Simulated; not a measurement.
According to the unnamed program at the r²SCAN level (PAW), K in the bcc (W type) structure (Im-3m) relaxes to a = 5.346 Å.

Electronic character: metallic (no gap).

Measured, for comparison: a (Å) 5.212 [static lattice; 0 K; as given in Gábor I. Csonka, John P. Perdew, Adrienn Ruzsinszky et al., Physical Review B (2009), arXiv:0903.4037] against 5.346. The calculation is for a static lattice.

The r²SCAN relaxation kept the symmetry of its start.

Potentials: the earlier of the program's two PAW sets. The files were generated under PBE; for other functionals the program regenerates the frozen cores, and for LDA and PBEsol the local potential too.
